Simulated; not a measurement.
# SiNH₅ (singlet): correlated methods under varied settings at twist about Si1–N2 = 27.4°

What do other methods and options give for SiNH₅ (singlet) at this geometry, and how long do they take?

Program: an electronic-structure code, Gaussian basis. Level of theory: the settings change from run to run. These are calculated values, not measurements.

16 further runs of the same task are left out: 13 that didn't finish, 3 set aside as unsound or not needed.

## 1. The geometry

The geometry derives from a PBE0/def2-TZVP stationary point (not a proven minimum). One half is turned about the bond named; the halves are rigid.

7 atoms, charge 0, spin multiplicity 1.

Atoms are counted from 1 here; the program's logs count them from 0.

Bond lengths: Si1–N2 1.720 Å, Si1–H3 1.486 Å, Si1–H4 1.486 Å, Si1–H5 1.494 Å, N2–H6 1.007 Å, N2–H7 1.007 Å. Angles: N2–Si1–H3 107.9°, N2–Si1–H4 107.9°, N2–Si1–H5 116.0°, H3–Si1–H4 110.5°, H3–Si1–H5 107.3°, H4–Si1–H5 107.3°, Si1–N2–H6 119.6°, Si1–N2–H7 119.6°, H6–N2–H7 110.6°.

## 2. BCCD(T) on UHF/STO-3G

in.yaml

```yaml
crystal:
  periodic: [false, false, false]
  atoms:
    - {symbol: Si, position_ang: [-0.012709, -0.005590, 0.572556]}
    - {symbol: N, position_ang: [0.052487, -0.005590, -1.146578]}
    - {symbol: H, position_ang: [0.682911, -1.226275, 1.055776]}
    - {symbol: H, position_ang: [0.682909, 1.215095, 1.055776]}
    - {symbol: H, position_ang: [-1.379891, -0.005591, 1.175197]}
    - {symbol: H, position_ang: [-0.561514, -0.610291, -1.668119]}
    - {symbol: H, position_ang: [0.200322, 0.860499, -1.639227]}
basis:
  gaussian: {orbitals: STO-3G}
magnetization: {spin_polarized: true, initial_magnetization: 0}
correlation: {method: bccd_t, electrons: outside_noble_gas}
```

Launch:

```sh
$ dft run in.yaml --threads 1 --pin off --events-out ev --progress --plain --max-ram 2393MiB
```

Log:

```text
Functional definition: HF
  name "HF"
  cite "Fock, Z. Phys. 61, 126 (1930) doi:10.1007/BF01340294"
  parent pbe
  exchange = exact_x
  correlation = 0
228 factors; integrals over basis functions are off by at most 3.7e-5 eV
mean field evaluation 1: about -9312.2380 eV, gradient 1.0e1 eV
mean field evaluation 2: about -9312.2790 eV, gradient 1.0e1 eV
mean field evaluation 4: about -9312.9558 eV, gradient 5.0e-1 eV
mean field evaluation 8: about -9312.9585 eV, gradient 1.2e-6 eV
mean field -9312.95852371 eV, -342.2449131965 hartree, gradient 8.4e-7 eV, S^2 0.000000; 0 other end points of the search recorded, 0 dependent functions left out
6 core orbitals not correlated: weight in the atoms' cores, before any rotation towards them, 1.000 or more for the frozen orbitals, at most 0.000 for the correlated occupied ones
reference -9312.95852371 eV, -342.2449131965 hartree; 7, 7 occupied and 6, 6 virtual orbitals, 228 factors
second order -2.30661858 eV of doubles, -0.00000000 eV of singles
cycle   1  -2.87813463 eV  change   -5.7e-1 eV  update   6.0e-2
cycle   2  -3.14612642 eV  change   -2.7e-1 eV  update   2.1e-2
cycle   3  -3.16406800 eV  change   -1.8e-2 eV  update   3.8e-3
cycle   4  -3.16458735 eV  change   -5.2e-4 eV  update   1.2e-3
cycle   5  -3.16478106 eV  change   -1.9e-4 eV  update   3.8e-4
cycle   6  -3.16476152 eV  change    2.0e-5 eV  update   9.5e-5
cycle   7  -3.16470614 eV  change    5.5e-5 eV  update   3.0e-5
cycle   8  -3.16471840 eV  change   -1.2e-5 eV  update   6.9e-6
perturbative correction -0.03212107 eV, -0.0011804274 hartree
Total energy: -9316.15536318 eV, -342.3623948801 hartree
```

It took 0.18 s on 1 thread of Arm Neoverse V1, shared host.

From the report: ⟨S²⟩ of the determinant 0.000 (pure singlet: 0.00); correlation -3.1968 eV; largest double amplitude 0.08.

## 3. CCSDT(Q)/B/STO-3G

Changes to in.yaml since step 2:

```diff
@@ -12,3 +12,5 @@
   gaussian: {orbitals: STO-3G}
-magnetization: {spin_polarized: true, initial_magnetization: 0}
-correlation: {method: bccd_t, electrons: outside_noble_gas}
+magnetization: {spin_polarized: false}
+hamiltonian: {xc: {name: PBE0}}
+correlation: {method: ccsdt_q_b, electrons: all, diis_vectors: 12}
+accuracy: high
```

Launched as before.

Log, shortened:

```text
Functional definition: PBE0
  name "PBE0"
  cite "Adamo & Barone, J. Chem. Phys. 110, 6158 (1999) doi:10.1063/1.478522"
  cite "Perdew, Burke & Ernzerhof, Phys. Rev. Lett. 77, 3865 (1996) doi:10.1103/PhysRevLett.77.3865"
  parent pbe
[...]
337 factors; integrals over basis functions are off by at most 8.3e-9 eV
[...]
mean field -9332.58182744 eV, -342.9660563074 hartree, gradient 1.1e-8 eV, S^2 0.000000; 0 other end points of the search recorded, 0 dependent functions left out
reference -9312.77114947 eV, -342.2380273199 hartree; 13, 13 occupied and 6, 6 virtual orbitals, 337 factors
second order -2.50606283 eV of doubles, -0.16732102 eV of singles
cycle   1  -3.16259239 eV  change   -5.0e-1 eV  update   6.0e-2
[...]
cycle  19  -3.48967892 eV  change  -9.2e-10 eV  update   2.0e-9
perturbative correction -0.00157269 eV, -0.0000577954 hartree
Total energy: -9316.26240108 eV, -342.3663284500 hartree
```

Run time: 3.3 s. Hardware: 1 thread of Arm Neoverse V1, shared host.

From the report: correlation -3.4913 eV; T1 0.008; largest double amplitude 0.08. The orbitals are Kohn-Sham ones, so correlation energy and T1 don't compare with those on Hartree-Fock orbitals.

## 4. NEVPT2(14,9)/STO-3G

Changes to in.yaml since step 3:

```diff
@@ -12,5 +12,4 @@
   gaussian: {orbitals: STO-3G}
-magnetization: {spin_polarized: false}
-hamiltonian: {xc: {name: PBE0}}
-correlation: {method: ccsdt_q_b, electrons: all, diis_vectors: 12}
+correlation: {method: sc_nevpt2, electrons: valence, active_space: {window: {electrons: 14, orbitals: 9}, states: [{multiplicity: 1, weights: [1, 1, 1]}]}}
 accuracy: high
+output: {forces: true}
```

Same command.

Log, shortened:

```text
Functional definition: HF
  name "HF"
  cite "Fock, Z. Phys. 61, 126 (1930) doi:10.1007/BF01340294"
  parent pbe
[...]
337 factors; integrals over basis functions are off by at most 8.3e-9 eV
[...]
mean field -9312.95869145 eV, -342.2449193606 hartree, gradient 8.9e-9 eV, S^2 0.000000; 0 other end points of the search recorded, 0 dependent functions left out
reference -9312.95869145 eV, -342.2449193606 hartree; 13, 13 occupied and 6, 6 virtual orbitals, 337 factors
state -9313.45648102 eV, -342.2632127899 hartree
state -9302.32071681 eV, -341.8539810034 hartree
state -9299.97502721 eV, -341.7677785006 hartree
state -9313.45648102 eV, -342.2632127899 hartree; corrected -9315.13256646 eV, -342.3248077940 hartree
state -9302.32071681 eV, -341.8539810034 hartree; corrected -9303.79473922 eV, -341.9081503279 hartree
state -9299.97502721 eV, -341.7677785006 hartree; corrected -9301.71344304 eV, -341.8316641038 hartree
[...]
Total energy: -9306.88024958 eV, -342.0215407419 hartree
Atom 0 at    -0.012709    -0.005590     0.572556 Å, force    -1.602244    -3.615060     5.345711 eV/Å
Atom 1 at     0.052487    -0.005590    -1.146578 Å, force     0.628463    -0.733032    -1.356984 eV/Å
Atom 2 at     0.682911    -1.226275     1.055776 Å, force    -0.494429     1.032440    -0.106013 eV/Å
Atom 3 at     0.682909     1.215095     1.055776 Å, force     1.242858     2.352776     1.260061 eV/Å
Atom 4 at    -1.379891    -0.005591     1.175197 Å, force     1.036162     0.087039    -0.116535 eV/Å
Atom 5 at    -0.561514    -0.610291    -1.668119 Å, force    -1.540288    -1.718578    -2.547306 eV/Å
Atom 6 at     0.200322     0.860499    -1.639227 Å, force     0.729478     2.594416    -2.478934 eV/Å
Dipole moment:    -0.161362    -0.058530    -0.639638 e Å
```

It took 3.5 s on 1 thread of Arm Neoverse V1, shared host.

From the report: 1,296 determinants; active occupations (of the averaged states) 2.00, 2.00, 2.00, 2.00, 1.98, 1.97, 1.34, 0.36, 0.35.

## 5. CCSD(T)/cc-pVDZ

Changes to in.yaml since step 4:

```diff
@@ -11,5 +11,7 @@
 basis:
-  gaussian: {orbitals: STO-3G}
-correlation: {method: sc_nevpt2, electrons: valence, active_space: {window: {electrons: 14, orbitals: 9}, states: [{multiplicity: 1, weights: [1, 1, 1]}]}}
+  gaussian: {orbitals: cc-pVDZ}
+magnetization: {spin_polarized: true, initial_magnetization: 0}
+hamiltonian: {xc: {name: PBE}}
+correlation: {method: ccsd_t, electrons: outside_noble_gas}
 accuracy: high
-output: {forces: true}
+scf: {lower_state_search: off}
```

Same command.

Log, shortened:

```text
Functional definition: PBE
  name "PBE"
  cite "Perdew, Burke & Ernzerhof, Phys. Rev. Lett. 77, 3865 (1996) doi:10.1103/PhysRevLett.77.3865"
  parent pbe
[...]
1343 factors; integrals over basis functions are off by at most 3.8e-9 eV
[...]
mean field -9442.90402077 eV, -347.0203221330 hartree, gradient 6.7e-9 eV, S^2 0.000000; 0 other end points of the search recorded, 0 dependent functions left out
6 core orbitals not correlated: weight in the atoms' cores, before any rotation towards them, 1.000 or more for the frozen orbitals, at most 0.000 for the correlated occupied ones
reference -9422.89039446 eV, -346.2848349317 hartree; 7, 7 occupied and 44, 44 virtual orbitals, 1343 factors
second order -7.99215413 eV of doubles, -0.33656295 eV of singles
cycle   1  -8.74966421 eV  change   -4.3e-1 eV  update   6.2e-2
[...]
cycle  19  -9.03793066 eV  change   4.0e-10 eV  update   1.7e-9
perturbative correction -0.20727805 eV, -0.0076173279 hartree
Total energy: -9432.13560317 eV, -346.6245900852 hartree
Checks for a lower state left out: stability, starts, cluster_reference, orbital_swaps, neighbouring_geometries, increment
```

Run time: 9.5 s. Hardware: 1 thread of Arm Neoverse V1, shared host; peak memory 0.3 GiB.

From the report: ⟨S²⟩ of the determinant 0.000 (pure singlet: 0.00); correlation -9.2452 eV; T1 0.018; largest double amplitude 0.03. The orbitals are Kohn-Sham ones, so correlation energy and T1 don't compare with those on Hartree-Fock orbitals.

## 6. BCCD(T) on RHF/6-31++G**

Changes to in.yaml since step 5:

```diff
@@ -11,7 +11,5 @@
 basis:
-  gaussian: {orbitals: cc-pVDZ}
-magnetization: {spin_polarized: true, initial_magnetization: 0}
-hamiltonian: {xc: {name: PBE}}
-correlation: {method: ccsd_t, electrons: outside_noble_gas}
-accuracy: high
-scf: {lower_state_search: off}
+  gaussian: {orbitals: "6-31++G**"}
+magnetization: {spin_polarized: false}
+correlation: {method: bccd_t, electrons: outside_noble_gas}
+output: {forces: true}
```

Same command.

Log, shortened:

```text
Functional definition: HF
  name "HF"
  cite "Fock, Z. Phys. 61, 126 (1930) doi:10.1007/BF01340294"
  parent pbe
[...]
652 factors; integrals over basis functions are off by at most 1.3e-3 eV
[...]
mean field -9423.30925072 eV, -346.3002276154 hartree, gradient 2.4e-6 eV, S^2 0.000000; 0 other end points of the search recorded, 0 dependent functions left out
6 core orbitals not correlated: weight in the atoms' cores, before any rotation towards them, 1.000 or more for the frozen orbitals, at most 0.000 for the correlated occupied ones
reference -9423.30925072 eV, -346.3002276154 hartree; 7, 7 occupied and 59, 59 virtual orbitals, 652 factors
second order -7.64903961 eV of doubles, -0.00000000 eV of singles
cycle   1  -8.21375191 eV  change   -5.6e-1 eV  update   6.2e-2
[...]
cycle   9  -8.47927382 eV  change   -8.1e-7 eV  update   8.8e-6
perturbative correction -0.19572801 eV, -0.0071928715 hartree
[...]
Total energy: -9431.98425254 eV, -346.6190280523 hartree
Atom 0 at    -0.012709    -0.005590     0.572556 Å, force     0.091253    -0.093570     0.866985 eV/Å
Atom 1 at     0.052487    -0.005590    -1.146578 Å, force    -0.070074     0.136445    -0.461829 eV/Å
Atom 2 at     0.682911    -1.226275     1.055776 Å, force    -0.115191     0.141744     0.086573 eV/Å
Atom 3 at     0.682909     1.215095     1.055776 Å, force    -0.018028    -0.155142    -0.115814 eV/Å
Atom 4 at    -1.379891    -0.005591     1.175197 Å, force     0.147353    -0.016764    -0.151205 eV/Å
Atom 5 at    -0.561514    -0.610291    -1.668119 Å, force    -0.011464    -0.111695    -0.150851 eV/Å
Atom 6 at     0.200322     0.860499    -1.639227 Å, force    -0.023849     0.098982    -0.073860 eV/Å
Dipole moment:    -0.160422     0.091978    -0.191804 e Å
```

Run time: 8 s. Hardware: 1 thread of Arm Neoverse V1, shared host; peak memory 0.3 GiB.

From the report: correlation -8.6750 eV; largest double amplitude 0.03.

## 7. CCSD/cc-pVDZ

Changes to in.yaml since step 6:

```diff
@@ -11,5 +11,6 @@
 basis:
-  gaussian: {orbitals: "6-31++G**"}
-magnetization: {spin_polarized: false}
-correlation: {method: bccd_t, electrons: outside_noble_gas}
+  gaussian: {orbitals: cc-pVDZ}
+magnetization: {spin_polarized: true, initial_magnetization: 0}
+hamiltonian: {xc: {name: B3LYP}}
+correlation: {method: ccsd, electrons: outside_noble_gas}
 output: {forces: true}
```

Same command.

Log, shortened:

```text
Functional definition: B3LYP
  name "B3LYP"
  cite "Stephens, Devlin, Chabalowski & Frisch, J. Phys. Chem. 98, 11623 (1994) doi:10.1021/j100096a001"
  cite "Becke, Phys. Rev. A 38, 3098 (1988) doi:10.1103/PhysRevA.38.3098"
  cite "Lee, Yang & Parr, Phys. Rev. B 37, 785 (1988) doi:10.1103/PhysRevB.37.785"
  cite "Vosko, Wilk & Nusair, Can. J. Phys. 58, 1200 (1980) doi:10.1139/p80-159"
[...]
532 factors; integrals over basis functions are off by at most 1.2e-3 eV
[...]
mean field -9449.89948496 eV, -347.2774007003 hartree, gradient 2.1e-6 eV, S^2 0.000000; 0 other end points of the search recorded, 0 dependent functions left out
6 core orbitals not correlated: weight in the atoms' cores, before any rotation towards them, 1.000 or more for the frozen orbitals, at most 0.000 for the correlated occupied ones
reference -9423.09097129 eV, -346.2922059945 hartree; 7, 7 occupied and 44, 44 virtual orbitals, 532 factors
second order -7.91712596 eV of doubles, -0.21426184 eV of singles
cycle   1  -8.59565859 eV  change   -4.7e-1 eV  update   6.1e-2
[...]
cycle   9  -8.87677211 eV  change    2.4e-6 eV  update   3.2e-6
[...]
Total energy: -9431.96774340 eV, -346.6184213525 hartree
Atom 0 at    -0.012709    -0.005590     0.572556 Å, force    -0.010369    -0.093571     0.692103 eV/Å
Atom 1 at     0.052487    -0.005590    -1.146578 Å, force     0.268971    -0.021636    -0.444364 eV/Å
Atom 2 at     0.682911    -1.226275     1.055776 Å, force     0.016033    -0.063457     0.208816 eV/Å
Atom 3 at     0.682909     1.215095     1.055776 Å, force     0.103980     0.049945    -0.001261 eV/Å
Atom 4 at    -1.379891    -0.005591     1.175197 Å, force    -0.073771    -0.000696    -0.005224 eV/Å
Atom 5 at    -0.561514    -0.610291    -1.668119 Å, force    -0.248947    -0.251722    -0.270277 eV/Å
Atom 6 at     0.200322     0.860499    -1.639227 Å, force    -0.055897     0.381137    -0.179793 eV/Å
Dipole moment:    -0.139796     0.087471    -0.252374 e Å
```

Wall time 9 s (1 thread of Arm Neoverse V1, shared host).

From the report: ⟨S²⟩ of the determinant 0.000 (pure singlet: 0.00); correlation -8.8768 eV; T1 0.011; largest double amplitude 0.03. The orbitals are Kohn-Sham ones, so correlation energy and T1 don't compare with those on Hartree-Fock orbitals.

## 8. The runs in one table

Where basis and cores are those of an earlier RCCSDT(Q)/cc-pVDZ run (-9432.2644 eV), and the state is the same kind, the miss against it is given.

| level | correlated | functions | energy (eV) | from RCCSDT(Q) (meV) | time |
| --- | --- | --- | --- | --- | --- |
| BCCD(T) on UHF/STO-3G | outside noble gas | 19 | -9316.1554 |  | 0.18 s |
| CCSDT(Q)/B/STO-3G (on PBE0 orbitals) | all | 19 | -9316.2624 |  | 3.3 s |
| NEVPT2(14,9)/STO-3G (mean of several states) | valence | 19 | -9306.8802 |  | 3.5 s |
| CCSD(T)/cc-pVDZ (on PBE orbitals) | outside noble gas | 57 | -9432.1356 | 128.8 | 9.5 s |
| BCCD(T) on RHF/6-31++G** | outside noble gas | 72 | -9431.9843 |  | 8 s |
| CCSD/cc-pVDZ (on B3LYP orbitals) | outside noble gas | 57 | -9431.9677 | 296.7 | 9 s |

## 9. What came out

| quantity | value |
| --- | --- |
| runs | 6 |
| quickest | BCCD(T) on UHF/STO-3G, 0.18 s |
| slowest | CCSD(T)/cc-pVDZ (on PBE orbitals), 9.5 s |

**Reading.** Total energies in different bases, with other cores or another treatment of relativity can't be set against each other. CCSD(T)/cc-pVDZ (on PBE orbitals) took 53 times as long as BCCD(T) on UHF/STO-3G; the jobs differ in more than the method. Among the correlated runs with a miss given, it spans +129 to +297 meV. Cores frozen from Kohn-Sham orbitals shift the total energy.
